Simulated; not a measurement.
**Data sheet: Si2N2O (DFT)**

Si2N2O:
```cif
data_N8O4Si8
_chemical_formula_sum 'Si8 N8 O4'
_space_group_name_H-M_alt 'Cmc21'
_space_group_IT_number 36
_space_group_name_Hall 'C 2c -2'
_cell_length_a 8.96278
_cell_length_b 5.54838
_cell_length_c 4.89669
_cell_angle_alpha 90.000
_cell_angle_beta 90.000
_cell_angle_gamma 90.000
loop_
_atom_site_label
_atom_site_type_symbol
_atom_site_symmetry_multiplicity
_atom_site_Wyckoff_symbol
_atom_site_fract_x
_atom_site_fract_y
_atom_site_fract_z
_atom_site_occupancy
Si1 Si 8 b 0.17697 0.15041 0.22910 1
N1 N 8 b 0.28071 0.37646 0.38488 1
O1 O 4 a 0.00000 0.20985 0.27933 1
```
(The calculation used a cell of 10 atoms; values per cell refer to that cell.)

Space group Cmc2_1 (No. 36); conventional cell a = 8.963 Å, b = 5.548 Å, c = 4.897 Å, α = β = γ = 90.00°.

Method: the unnamed program at the PBE level (PAW). Structure relaxed to zero pressure with the same functional. Other levels are named where they apply.

### Cell and energy

* **Volume per atom**: 12.18 Å³
* **Density**: 2.73 g/cm³
* **Formation energy from the elements (no fitted shifts)**: -1.60 eV/atom

### Electronic structure

- Band gap = 4.91 eV (direct)
- Valence-band maximum = at Γ
- Conduction-band minimum = at Γ

Measured values beside these (the calculation is for a static lattice, so differences also hold thermal and zero-point effects unless the basis says static lattice):

| quantity | measured | PBE | basis and source |
|---|---|---|---|
| gap (eV) | 5.40 | 4.91 | optical gap; temperature not stated; as given in arXiv:2009.06932 |
| ΔH_f (eV/atom) | -1.96 | -1.60 | room temperature; 298 K; as given in McBride, Gordon, Reno, NASA TM-4513 (1993) |

The first step of the workflow began from a Materials Project structure, measured or hypothetical; the Crystallography Open Database files this formula in space group No. 36, but the cells were not matched. Its standing as an ambient phase is unchecked. Symmetry was held in the PBE relaxation; its stability against distortions is not shown here. The references are the lowest solids computed at this level, not always the standard phases (solids in place of the gases).

Potentials: the later of the program's two PAW sets.
